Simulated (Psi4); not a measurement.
# CHCl2F (dichlorofluoromethane): CAM-B3LYP/cc-pVTZ

We compute a single-point energy of CHCl2F (dichlorofluoromethane). 

The results are computed with Psi4 1.11.

1 further run of the same task is left out (set aside as unsound or not needed).

**Experimental background.**

NIST CCCBDB quotes, for the gas: dipole moment 1.29 D.

The runs below are set against these values where they give the same quantity.

## (1) The structure to begin with

CHCl2F has 5 atoms, charge 0, and is taken as a singlet. SMILES: `FC(Cl)Cl`. The shape is that of a PBE0-D4/def2-TZVP optimisation.

Bond lengths: F1–C2 1.340 Å, C2–Cl3 1.759 Å, C2–Cl4 1.759 Å, C2–H5 1.088 Å. Angles: F1–C2–Cl3 109.4°, F1–C2–Cl4 109.4°, Cl3–C2–Cl4 111.6°, F1–C2–H5 109.7°, Cl3–C2–H5 108.4°, Cl4–C2–H5 108.4°.

## (2) The energy at CAM-B3LYP/cc-pVTZ

Contents of calc.dat:

```
memory 1600 mb

molecule {
  F     -1.11607225     0.25038871     2.32511902
  C      0.01209425     0.18783878     0.05801459
  Cl     2.75881117    -1.67580913     0.23980625
  Cl    -2.11724915    -0.99248416    -2.20549936
  H      0.55671332     2.09079298    -0.49605311
  units bohr
  symmetry c1
  no_reorient
  no_com
}

set basis cc-pVTZ
set reference rks
set puream true
set e_convergence 1e-09
set d_convergence 1e-08
set scf_type pk
set dft_radial_points 99
set dft_spherical_points 590

result, w = energy("cam-b3lyp", return_wfn=True)
oeprop(w, "DIPOLE", "MULLIKEN_CHARGES", "WIBERG_LOWDIN_INDICES", title="CAM-B3LYP")
print_variables()
```

The run is started by

```bash
$ psi4 calc.dat calc.out -n 1
```

calc.out:

```text
[...]
  Running in c1 symmetry.
[...]
  Nuclear repulsion =  211.954260614538413
[...]
  Multiplicity = 1
[...]
  Nalpha       = 25
  Nbeta        = 25
[...]
    Number of basis functions: 142
[...]
   @RKS iter   1: -1058.97674849010878   -8.86290e-02   2.53508e-03 DIIS/ADIIS
[...]
   @RKS iter  11: -1059.01695862046859   -5.45697e-12   4.15065e-09 DIIS
[...]
    Orbital Energies [Eh]
    ---------------------
    Doubly Occupied:
       1A   -101.653836     2A   -101.653834     3A    -24.798814
       4A    -10.460886     5A     -9.560944     6A     -9.560937
       7A     -7.325251     8A     -7.325250     9A     -7.315872
      10A     -7.315870    11A     -7.315657    12A     -7.315656
      13A     -1.350511    14A     -1.000861    15A     -0.931625
      16A     -0.759703    17A     -0.646859    18A     -0.604623
      19A     -0.600130    20A     -0.489255    21A     -0.479214
      22A     -0.426408    23A     -0.404033    24A     -0.399626
      25A     -0.386799
[...]
  @RKS Final Energy: -1059.01695862046859
   => Energetics <=
    Nuclear Repulsion Energy =            211.9542606145384127
    One-Electron Energy =               -1883.5874616794408212
    Two-Electron Energy =                 667.8888011769107607
    DFT Exchange-Correlation Energy =     -55.2725587324770586
    Empirical Dispersion Energy =           0.0000000000000000
    VV10 Nonlocal Energy =                  0.0000000000000000
    Total Energy =                      -1059.0169586204685857
[...]
 Multipole Moments:
 ------------------------------------------------------------------------------------
     Multipole            Electronic (a.u.)      Nuclear  (a.u.)        Total (a.u.)
 ------------------------------------------------------------------------------------
 L = 1.  Multiply by 2.5417464519 to convert [e a0] to [Debye]
 Dipole X            :         -1.3331433            1.4911829            0.1580396
 Dipole Y            :         40.3317624          -39.8896619            0.4421005
 Dipole Z            :         12.4470833          -12.6386773           -0.1915940
 Magnitude           :                                                    0.5070874
[...]
  Mulliken Charges: (a.u.)
   Center  Symbol    Alpha    Beta     Spin     Total
       1     F     4.57451  4.57451  0.00000 -0.14901
       2     C     2.90681  2.90681  0.00000  0.18637
       3    CL     8.53850  8.53850  0.00000 -0.07700
       4    CL     8.53850  8.53850  0.00000 -0.07700
       5     H     0.44168  0.44168  0.00000  0.11664
   Total alpha = 25.00000, Total beta = 25.00000, Total charge = -0.00000
  Wiberg Bond Indices using Orthogonal Lowdin Orbitals:
[...]
```

It took 74 s on 1 thread of Intel Xeon 6975P-C (Granite Rapids), shared host; peak memory 1.3 GiB.

## (3) Outcome

Level: CAM-B3LYP/cc-pVTZ.

| quantity | value |
| --- | --- |
| total energy | -1059.01696 Eh |
| dipole moment | 1.29 D |
| HOMO energy | -10.53 eV |
| LUMO energy | 0.89 eV |
| HOMO–LUMO gap | 11.42 eV |

What this shows: Mulliken charges run from -0.15 on F1 to +0.19 on C2; they depend strongly on the basis. Experiment gives 1.29 D for the dipole moment (NIST CCCBDB), so the computed value is within 0.01 D.
